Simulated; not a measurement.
Rock-salt SrS, treated with PBE (plane waves, PAW).

Run with plane-wave cutoff 520 eV, 10×10×10 k mesh, Fermi–Dirac smearing 0.01 eV, scalar-relativistic PAW data made under PBE.

The volume scan:

```csv
V (Å³/atom),E − E_lowest (meV/atom)
26.108,16.93
26.663,7.25
27.218,1.75
27.774,0.00
28.329,1.62
28.885,6.27
29.440,13.66
```

Problem. What bulk modulus B0 and pressure derivative B′ does a third-order Birch–Murnaghan fit give?

Solution. V0 = 27.775 Å³/atom, B0 = 48.6 GPa, B′ = 4.3 (fit to the energies at full precision).

Measured, for comparison: equilibrium volume per atom 27.32 Å³/atom (temperature not stated, not corrected to a static lattice; as tabulated in Roshan et al. (2021), arXiv:2110.13857). Computed less measured: equilibrium volume per atom +1.7 %.

Computed values are for the static lattice.

Cost on a shared machine: very roughly 22 core-seconds.
